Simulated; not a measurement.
**BeBH (triplet): PBE, r2SCAN, PBE0, B3LYP over a scan of the scale of all distances, cc-pVDZ**

Aim: run BeBH (triplet) with these functionals over a scan of the scale of all distances, and hold them against the top wave-function level at the same points.

Program: an electronic-structure code, Gaussian basis. Level of theory: cc-pVDZ, all electrons in the functionals. These are calculated values, not measurements.

Plan: PBE, r2SCAN, PBE0, B3LYP, at 0.887; 1.000; 1.119; 1.296; 1.490; 1.776; 2.012; 2.397.

27 further runs of the same task are left out: 9 for a known fault of the program, 10 that didn't finish, 8 set aside as unsound or not needed. Runs told in other sessions of the task aren't counted.

### Step 1. The geometry

The geometry derives from a PBE0/def2-TZVP stationary point (not a proven minimum). All distances are scaled together.

3 atoms, charge 0, spin multiplicity 3.

Atoms are counted from 1 here; the program's logs count them from 0.

Bond lengths: B1–Be2 1.813 Å, B1–H3 1.189 Å. Angles: Be2–B1–H3 180.0°.

No dispersion term is added. B3LYP takes the VWN-RPA correlation.

The geometry shown and the zero of energy belong to the point 1.000. The yardstick, FCI, and other wave-function levels (R restricted, U unrestricted, valence and pair active spaces) come from earlier runs.

### Step 2. PBE, 0.887

Contents of in.yaml:

```yaml
crystal:
  periodic: [false, false, false]
  atoms:
    - {symbol: B, position_ang: [0.000000, 0.000000, 0.184324]}
    - {symbol: Be, position_ang: [0.000000, 0.000000, -1.423641]}
    - {symbol: H, position_ang: [0.000000, 0.000000, 1.239317]}
basis:
  gaussian: {orbitals: cc-pVDZ}
magnetization: {spin_polarized: true, initial_magnetization: 2}
hamiltonian: {xc: {name: PBE}}
output: {orbitals: {seedname: orbitals}}
```

On the command line:

```bash
$ dft run in.yaml --threads 1 --pin off --events-out ev --progress --plain --max-ram 2393MiB
```

What it wrote, shortened:

```text
Functional definition: PBE
  name "PBE"
  cite "Perdew, Burke & Ernzerhof, Phys. Rev. Lett. 77, 3865 (1996) doi:10.1103/PhysRevLett.77.3865"
  parent pbe
[...]
350 factors; their error is unknown
[...]
mean field -1086.00327597 eV, -39.9098842723 hartree, gradient 2.0e-5 eV, S^2 2.009401; 9 other end points of the search recorded, 0 dependent functions left out
reference -1086.00330800 eV, -39.9098854497 hartree; 6, 4 occupied and 27, 29 virtual orbitals, 350 factors
Total energy: -1086.00330800 eV, -39.9098854497 hartree
```

Wall time 1.9 s (1 thread of Arm Neoverse V1, shared host).

From the report: ⟨S²⟩ of the determinant 2.009 (pure triplet: 2.00).

### Step 3. PBE, 1.000

Contents of in.yaml:

```yaml
crystal:
  periodic: [false, false, false]
  atoms:
    - {symbol: B, position_ang: [0.000000, 0.000000, 0.207806]}
    - {symbol: Be, position_ang: [0.000000, 0.000000, -1.605007]}
    - {symbol: H, position_ang: [0.000000, 0.000000, 1.397201]}
basis:
  gaussian: {orbitals: cc-pVDZ}
magnetization: {spin_polarized: true, initial_magnetization: 2}
hamiltonian: {xc: {name: PBE}}
output: {orbitals: {seedname: orbitals}}
```

The command is unchanged.

What it wrote, shortened:

```text
Functional definition: PBE
  name "PBE"
  cite "Perdew, Burke & Ernzerhof, Phys. Rev. Lett. 77, 3865 (1996) doi:10.1103/PhysRevLett.77.3865"
  parent pbe
[...]
350 factors; their error is unknown
[...]
mean field -1086.62752406 eV, -39.9328249666 hartree, gradient 5.1e-6 eV, S^2 2.005538; 11 other end points of the search recorded, 0 dependent functions left out
reference -1086.62755631 eV, -39.9328261518 hartree; 6, 4 occupied and 27, 29 virtual orbitals, 350 factors
Total energy: -1086.62755631 eV, -39.9328261518 hartree
```

It took 3 s on 1 thread of Arm Neoverse V1, shared host.

From the report: ⟨S²⟩ of the determinant 2.006 (pure triplet: 2.00).

### Step 4. PBE, 1.119

Contents of in.yaml:

```yaml
crystal:
  periodic: [false, false, false]
  atoms:
    - {symbol: B, position_ang: [0.000000, 0.000000, 0.232535]}
    - {symbol: Be, position_ang: [0.000000, 0.000000, -1.796003]}
    - {symbol: H, position_ang: [0.000000, 0.000000, 1.563468]}
basis:
  gaussian: {orbitals: cc-pVDZ}
magnetization: {spin_polarized: true, initial_magnetization: 2}
hamiltonian: {xc: {name: PBE}}
output: {orbitals: {seedname: orbitals}}
```

Launched as before.

What it wrote, shortened:

```text
Functional definition: PBE
  name "PBE"
  cite "Perdew, Burke & Ernzerhof, Phys. Rev. Lett. 77, 3865 (1996) doi:10.1103/PhysRevLett.77.3865"
  parent pbe
[...]
350 factors; their error is unknown
[...]
mean field -1086.30633938 eV, -39.9210216474 hartree, gradient 9.1e-6 eV, S^2 2.003574; 6 other end points of the search recorded, 0 dependent functions left out
reference -1086.30637157 eV, -39.9210228302 hartree; 6, 4 occupied and 27, 29 virtual orbitals, 350 factors
Total energy: -1086.30637157 eV, -39.9210228302 hartree
```

Run time: 1.7 s. Hardware: 1 thread of Arm Neoverse V1, shared host.

From the report: ⟨S²⟩ of the determinant 2.004 (pure triplet: 2.00).

From 1.000: +31.0 kJ/mol.

### Step 5. PBE, 1.296

Contents of in.yaml:

```yaml
crystal:
  periodic: [false, false, false]
  atoms:
    - {symbol: B, position_ang: [0.000000, 0.000000, 0.269317]}
    - {symbol: Be, position_ang: [0.000000, 0.000000, -2.080089]}
    - {symbol: H, position_ang: [0.000000, 0.000000, 1.810772]}
basis:
  gaussian: {orbitals: cc-pVDZ}
magnetization: {spin_polarized: true, initial_magnetization: 2}
hamiltonian: {xc: {name: PBE}}
output: {orbitals: {seedname: orbitals}}
```

Launched as before.

What it wrote, shortened:

```text
Functional definition: PBE
  name "PBE"
  cite "Perdew, Burke & Ernzerhof, Phys. Rev. Lett. 77, 3865 (1996) doi:10.1103/PhysRevLett.77.3865"
  parent pbe
[...]
350 factors; their error is unknown
[...]
mean field -1085.01819984 eV, -39.8736833922 hartree, gradient 3.3e-5 eV, S^2 2.006711; 5 other end points of the search recorded, 0 dependent functions left out
reference -1085.01823303 eV, -39.8736846119 hartree; 6, 4 occupied and 27, 29 virtual orbitals, 350 factors
Total energy: -1085.01823303 eV, -39.8736846119 hartree
```

It took 2.2 s on 1 thread of Arm Neoverse V1, shared host.

From the report: ⟨S²⟩ of the determinant 2.007 (pure triplet: 2.00).

From 1.000: +155.3 kJ/mol.

### Step 6. PBE, 1.490

Contents of in.yaml:

```yaml
crystal:
  periodic: [false, false, false]
  atoms:
    - {symbol: B, position_ang: [0.000000, 0.000000, 0.309631]}
    - {symbol: Be, position_ang: [0.000000, 0.000000, -2.391460]}
    - {symbol: H, position_ang: [0.000000, 0.000000, 2.081829]}
basis:
  gaussian: {orbitals: cc-pVDZ}
magnetization: {spin_polarized: true, initial_magnetization: 2}
hamiltonian: {xc: {name: PBE}}
output: {orbitals: {seedname: orbitals}}
```

The command is unchanged.

What it wrote, shortened:

```text
Functional definition: PBE
  name "PBE"
  cite "Perdew, Burke & Ernzerhof, Phys. Rev. Lett. 77, 3865 (1996) doi:10.1103/PhysRevLett.77.3865"
  parent pbe
[...]
350 factors; their error is unknown
[...]
mean field -1083.47060673 eV, -39.8168103948 hartree, gradient 2.7e-5 eV, S^2 2.020315; 8 other end points of the search recorded, 0 dependent functions left out
reference -1083.47064178 eV, -39.8168116827 hartree; 6, 4 occupied and 27, 29 virtual orbitals, 350 factors
Total energy: -1083.47064178 eV, -39.8168116827 hartree
```

It took 2.3 s on 1 thread of Arm Neoverse V1, shared host.

From the report: ⟨S²⟩ of the determinant 2.020 (pure triplet: 2.00).

From 1.000: +304.6 kJ/mol.

### Step 7. PBE, 1.776

Contents of in.yaml:

```yaml
crystal:
  periodic: [false, false, false]
  atoms:
    - {symbol: B, position_ang: [0.000000, 0.000000, 0.369063]}
    - {symbol: Be, position_ang: [0.000000, 0.000000, -2.850492]}
    - {symbol: H, position_ang: [0.000000, 0.000000, 2.481429]}
basis:
  gaussian: {orbitals: cc-pVDZ}
magnetization: {spin_polarized: true, initial_magnetization: 2}
hamiltonian: {xc: {name: PBE}}
output: {orbitals: {seedname: orbitals}}
```

Launched as before.

What it wrote, shortened:

```text
Functional definition: PBE
  name "PBE"
  cite "Perdew, Burke & Ernzerhof, Phys. Rev. Lett. 77, 3865 (1996) doi:10.1103/PhysRevLett.77.3865"
  parent pbe
[...]
350 factors; their error is unknown
[...]
mean field -1081.95969156 eV, -39.7612852862 hartree, gradient 2.2e-5 eV, S^2 2.050698; 12 other end points of the search recorded, 0 dependent functions left out
reference -1081.95972820 eV, -39.7612866326 hartree; 6, 4 occupied and 27, 29 virtual orbitals, 350 factors
Total energy: -1081.95972820 eV, -39.7612866326 hartree
```

Wall time 3.5 s (1 thread of Arm Neoverse V1, shared host).

From the report: ⟨S²⟩ of the determinant 2.051 (pure triplet: 2.00).

From 1.000: +450.4 kJ/mol.

### Step 8. PBE, 2.012

Contents of in.yaml:

```yaml
crystal:
  periodic: [false, false, false]
  atoms:
    - {symbol: B, position_ang: [0.000000, 0.000000, 0.418106]}
    - {symbol: Be, position_ang: [0.000000, 0.000000, -3.229274]}
    - {symbol: H, position_ang: [0.000000, 0.000000, 2.811168]}
basis:
  gaussian: {orbitals: cc-pVDZ}
magnetization: {spin_polarized: true, initial_magnetization: 2}
hamiltonian: {xc: {name: PBE}}
output: {orbitals: {seedname: orbitals}}
```

Launched as before.

What it wrote, shortened:

```text
Functional definition: PBE
  name "PBE"
  cite "Perdew, Burke & Ernzerhof, Phys. Rev. Lett. 77, 3865 (1996) doi:10.1103/PhysRevLett.77.3865"
  parent pbe
[...]
350 factors; their error is unknown
[...]
mean field -1081.50462060 eV, -39.7445617368 hartree, gradient 1.4e-5 eV, S^2 2.016047; 11 other end points of the search recorded, 0 dependent functions left out
reference -1081.50465966 eV, -39.7445631723 hartree; 6, 4 occupied and 27, 29 virtual orbitals, 350 factors
Total energy: -1081.50465966 eV, -39.7445631723 hartree
```

It took 1.8 s on 1 thread of Arm Neoverse V1, shared host.

From the report: ⟨S²⟩ of the determinant 2.016 (pure triplet: 2.00).

From 1.000: +494.3 kJ/mol.

### Step 9. PBE, 2.397

Contents of in.yaml:

```yaml
crystal:
  periodic: [false, false, false]
  atoms:
    - {symbol: B, position_ang: [0.000000, 0.000000, 0.498111]}
    - {symbol: Be, position_ang: [0.000000, 0.000000, -3.847202]}
    - {symbol: H, position_ang: [0.000000, 0.000000, 3.349091]}
basis:
  gaussian: {orbitals: cc-pVDZ}
magnetization: {spin_polarized: true, initial_magnetization: 2}
hamiltonian: {xc: {name: PBE}}
output: {orbitals: {seedname: orbitals}}
```

Launched as before.

What it wrote, shortened:

```text
Functional definition: PBE
  name "PBE"
  cite "Perdew, Burke & Ernzerhof, Phys. Rev. Lett. 77, 3865 (1996) doi:10.1103/PhysRevLett.77.3865"
  parent pbe
[...]
350 factors; their error is unknown
[...]
mean field -1081.29200515 eV, -39.7367482633 hartree, gradient 6.0e-6 eV, S^2 2.004165; 10 other end points of the search recorded, 0 dependent functions left out
reference -1081.29204853 eV, -39.7367498573 hartree; 6, 4 occupied and 27, 29 virtual orbitals, 350 factors
Total energy: -1081.29204853 eV, -39.7367498573 hartree
```

Run time: 1.9 s. Hardware: 1 thread of Arm Neoverse V1, shared host.

From the report: ⟨S²⟩ of the determinant 2.004 (pure triplet: 2.00).

From 1.000: +514.8 kJ/mol.

### Step 10. r2SCAN, 0.887

Contents of in.yaml:

```yaml
crystal:
  periodic: [false, false, false]
  atoms:
    - {symbol: B, position_ang: [0.000000, 0.000000, 0.184324]}
    - {symbol: Be, position_ang: [0.000000, 0.000000, -1.423641]}
    - {symbol: H, position_ang: [0.000000, 0.000000, 1.239317]}
basis:
  gaussian: {orbitals: cc-pVDZ}
magnetization: {spin_polarized: true, initial_magnetization: 2}
hamiltonian: {xc: {name: r2SCAN}}
```

The command is unchanged.

What it wrote, shortened:

```text
Functional definition: r2SCAN
  name "r2SCAN"
  cite "Furness, Kaplan, Ning, Perdew & Sun, J. Phys. Chem. Lett. 11, 8208 (2020) doi:10.1021/acs.jpclett.0c02405"
  cite "Furness, Kaplan, Ning, Perdew & Sun, J. Phys. Chem. Lett. 11, 9248 (2020) doi:10.1021/acs.jpclett.0c03077"
  parent r2scan
[...]
350 factors; their error is unknown
[...]
mean field -1087.41907949 eV, -39.9619140920 hartree, gradient 1.7e-5 eV, S^2 2.023378; 11 other end points of the search recorded, 0 dependent functions left out
reference -1087.41909186 eV, -39.9619145467 hartree; 6, 4 occupied and 27, 29 virtual orbitals, 350 factors
Total energy: -1087.41909186 eV, -39.9619145467 hartree
```

It took 5 s on 1 thread of Arm Neoverse V1, shared host.

From the report: ⟨S²⟩ of the determinant 2.023 (pure triplet: 2.00).

### Step 11. r2SCAN, 1.000

Contents of in.yaml:

```yaml
crystal:
  periodic: [false, false, false]
  atoms:
    - {symbol: B, position_ang: [0.000000, 0.000000, 0.207806]}
    - {symbol: Be, position_ang: [0.000000, 0.000000, -1.605007]}
    - {symbol: H, position_ang: [0.000000, 0.000000, 1.397201]}
basis:
  gaussian: {orbitals: cc-pVDZ}
magnetization: {spin_polarized: true, initial_magnetization: 2}
hamiltonian: {xc: {name: r2SCAN}}
output: {forces: true}
```

Same command.

What it wrote:

```text
Functional definition: r2SCAN
  name "r2SCAN"
  cite "Furness, Kaplan, Ning, Perdew & Sun, J. Phys. Chem. Lett. 11, 8208 (2020) doi:10.1021/acs.jpclett.0c02405"
  cite "Furness, Kaplan, Ning, Perdew & Sun, J. Phys. Chem. Lett. 11, 9248 (2020) doi:10.1021/acs.jpclett.0c03077"
  parent r2scan
  parameter k0 = 0.174
  parameter k1 = 0.065
  parameter a1 = 4.9479
  exchange = r2scan_x(k0 = k0, k1 = k1, a1 = a1)
  correlation = r2scan_c
350 factors; their error is unknown
mean field evaluation 1: about -1082.8436 eV, gradient 2.0e1 eV
mean field evaluation 2: about -1072.3022 eV, gradient 3.3e1 eV
mean field evaluation 4: about -1087.0987 eV, gradient 8.6e0 eV
mean field evaluation 8: about -1088.1197 eV, gradient 1.1e-1 eV
mean field evaluation 16: about -1088.0973 eV, gradient 4.9e-5 eV
mean field evaluation 32: about -1087.9421 eV, gradient 3.6e0 eV
mean field evaluation 64: about -1088.0973 eV, gradient 3.2e-4 eV
mean field -1088.09731204 eV, -39.9868386785 hartree, gradient 5.1e-6 eV, S^2 2.005870; 7 other end points of the search recorded, 0 dependent functions left out
the calculation of the forces begins
reference -1088.09732432 eV, -39.9868391299 hartree; 6, 4 occupied and 27, 29 virtual orbitals, 350 factors
Total energy: -1088.09732432 eV, -39.9868391299 hartree
Atom 0 at     0.000000     0.000000     0.207806 Å, force     0.000000     0.000000    -0.108740 eV/Å
Atom 1 at     0.000000     0.000000    -1.605007 Å, force    -0.000000    -0.000000    -0.210637 eV/Å
Atom 2 at     0.000000     0.000000     1.397201 Å, force    -0.000000     0.000000     0.319377 eV/Å
Dipole moment:    -0.000000    -0.000000     0.209791 e Å
```

Wall time 5 s (1 thread of Arm Neoverse V1, shared host).

From the report: ⟨S²⟩ of the determinant 2.006 (pure triplet: 2.00).

### Step 12. r2SCAN, 1.119

Contents of in.yaml:

```yaml
crystal:
  periodic: [false, false, false]
  atoms:
    - {symbol: B, position_ang: [0.000000, 0.000000, 0.232535]}
    - {symbol: Be, position_ang: [0.000000, 0.000000, -1.796003]}
    - {symbol: H, position_ang: [0.000000, 0.000000, 1.563468]}
basis:
  gaussian: {orbitals: cc-pVDZ}
magnetization: {spin_polarized: true, initial_magnetization: 2}
hamiltonian: {xc: {name: r2SCAN}}
```

Same command.

What it wrote, shortened:

```text
Functional definition: r2SCAN
  name "r2SCAN"
  cite "Furness, Kaplan, Ning, Perdew & Sun, J. Phys. Chem. Lett. 11, 8208 (2020) doi:10.1021/acs.jpclett.0c02405"
  cite "Furness, Kaplan, Ning, Perdew & Sun, J. Phys. Chem. Lett. 11, 9248 (2020) doi:10.1021/acs.jpclett.0c03077"
  parent r2scan
[...]
350 factors; their error is unknown
[...]
mean field -1087.74367185 eV, -39.9738426414 hartree, gradient 3.6e-5 eV, S^2 2.008155; 6 other end points of the search recorded, 0 dependent functions left out
reference -1087.74368417 eV, -39.9738430941 hartree; 6, 4 occupied and 27, 29 virtual orbitals, 350 factors
Total energy: -1087.74368417 eV, -39.9738430941 hartree
```

It took 3.6 s on 1 thread of Arm Neoverse V1, shared host.

From the report: ⟨S²⟩ of the determinant 2.008 (pure triplet: 2.00).

From 1.000: +34.1 kJ/mol.

### Step 13. r2SCAN, 1.296

Contents of in.yaml:

```yaml
crystal:
  periodic: [false, false, false]
  atoms:
    - {symbol: B, position_ang: [0.000000, 0.000000, 0.269317]}
    - {symbol: Be, position_ang: [0.000000, 0.000000, -2.080089]}
    - {symbol: H, position_ang: [0.000000, 0.000000, 1.810772]}
basis:
  gaussian: {orbitals: cc-pVDZ}
magnetization: {spin_polarized: true, initial_magnetization: 2}
hamiltonian: {xc: {name: r2SCAN}}
```

Same command.

What it wrote, shortened:

```text
Functional definition: r2SCAN
  name "r2SCAN"
  cite "Furness, Kaplan, Ning, Perdew & Sun, J. Phys. Chem. Lett. 11, 8208 (2020) doi:10.1021/acs.jpclett.0c02405"
  cite "Furness, Kaplan, Ning, Perdew & Sun, J. Phys. Chem. Lett. 11, 9248 (2020) doi:10.1021/acs.jpclett.0c03077"
  parent r2scan
[...]
350 factors; their error is unknown
[...]
mean field -1086.39473200 eV, -39.9242700161 hartree, gradient 1.7e-5 eV, S^2 2.016355; 9 other end points of the search recorded, 0 dependent functions left out
reference -1086.39474479 eV, -39.9242704862 hartree; 6, 4 occupied and 27, 29 virtual orbitals, 350 factors
Total energy: -1086.39474479 eV, -39.9242704862 hartree
```

Wall time 5.5 s (1 thread of Arm Neoverse V1, shared host).

From the report: ⟨S²⟩ of the determinant 2.016 (pure triplet: 2.00).

From 1.000: +164.3 kJ/mol.

### Step 14. r2SCAN, 1.490

Contents of in.yaml:

```yaml
crystal:
  periodic: [false, false, false]
  atoms:
    - {symbol: B, position_ang: [0.000000, 0.000000, 0.309631]}
    - {symbol: Be, position_ang: [0.000000, 0.000000, -2.391460]}
    - {symbol: H, position_ang: [0.000000, 0.000000, 2.081829]}
basis:
  gaussian: {orbitals: cc-pVDZ}
magnetization: {spin_polarized: true, initial_magnetization: 2}
hamiltonian: {xc: {name: r2SCAN}}
```

Launched as before.

What it wrote, shortened:

```text
Functional definition: r2SCAN
  name "r2SCAN"
  cite "Furness, Kaplan, Ning, Perdew & Sun, J. Phys. Chem. Lett. 11, 8208 (2020) doi:10.1021/acs.jpclett.0c02405"
  cite "Furness, Kaplan, Ning, Perdew & Sun, J. Phys. Chem. Lett. 11, 9248 (2020) doi:10.1021/acs.jpclett.0c03077"
  parent r2scan
[...]
350 factors; their error is unknown
[...]
mean field -1084.79829026 eV, -39.8656018645 hartree, gradient 4.3e-5 eV, S^2 2.059192; 5 other end points of the search recorded, 0 dependent functions left out
reference -1084.79830331 eV, -39.8656023438 hartree; 6, 4 occupied and 27, 29 virtual orbitals, 350 factors
Total energy: -1084.79830331 eV, -39.8656023438 hartree
```

It took 2.4 s on 1 thread of Arm Neoverse V1, shared host.

From the report: ⟨S²⟩ of the determinant 2.059 (pure triplet: 2.00).

From 1.000: +318.3 kJ/mol.

### Step 15. r2SCAN, 1.776

Contents of in.yaml:

```yaml
crystal:
  periodic: [false, false, false]
  atoms:
    - {symbol: B, position_ang: [0.000000, 0.000000, 0.369063]}
    - {symbol: Be, position_ang: [0.000000, 0.000000, -2.850492]}
    - {symbol: H, position_ang: [0.000000, 0.000000, 2.481429]}
basis:
  gaussian: {orbitals: cc-pVDZ}
magnetization: {spin_polarized: true, initial_magnetization: 2}
hamiltonian: {xc: {name: r2SCAN}}
output: {forces: true}
```

Same command.

What it wrote:

```text
Functional definition: r2SCAN
  name "r2SCAN"
  cite "Furness, Kaplan, Ning, Perdew & Sun, J. Phys. Chem. Lett. 11, 8208 (2020) doi:10.1021/acs.jpclett.0c02405"
  cite "Furness, Kaplan, Ning, Perdew & Sun, J. Phys. Chem. Lett. 11, 9248 (2020) doi:10.1021/acs.jpclett.0c03077"
  parent r2scan
  parameter k0 = 0.174
  parameter k1 = 0.065
  parameter a1 = 4.9479
  exchange = r2scan_x(k0 = k0, k1 = k1, a1 = a1)
  correlation = r2scan_c
350 factors; their error is unknown
mean field evaluation 1: about -1079.5826 eV, gradient 1.2e1 eV
mean field evaluation 2: about -1026.5370 eV, gradient 5.4e1 eV
mean field evaluation 4: about -1082.6590 eV, gradient 3.9e0 eV
mean field evaluation 8: about -1083.3597 eV, gradient 4.2e-1 eV
mean field evaluation 16: about -1083.3433 eV, gradient 2.4e-3 eV
mean field evaluation 32: about -1081.1277 eV, gradient 7.7e0 eV
mean field evaluation 64: about -1082.2561 eV, gradient 4.5e0 eV
mean field -1083.34326929 eV, -39.8121308298 hartree, gradient 2.3e-5 eV, S^2 2.165981; 9 other end points of the search recorded, 0 dependent functions left out
the calculation of the forces begins
reference -1083.34328293 eV, -39.8121313311 hartree; 6, 4 occupied and 27, 29 virtual orbitals, 350 factors
Total energy: -1083.34328293 eV, -39.8121313311 hartree
Atom 0 at     0.000000     0.000000     0.369063 Å, force     0.000000     0.000000     0.928129 eV/Å
Atom 1 at     0.000000     0.000000    -2.850492 Å, force    -0.000000    -0.000000     0.637103 eV/Å
Atom 2 at     0.000000     0.000000     2.481429 Å, force    -0.000000    -0.000000    -1.565231 eV/Å
Dipole moment:    -0.000000    -0.000000    -0.353215 e Å
```

Wall time 5.5 s (1 thread of Arm Neoverse V1, shared host).

From the report: ⟨S²⟩ of the determinant 2.166 (pure triplet: 2.00).

From 1.000: +458.7 kJ/mol.

(Continued in part 2 of 3.)
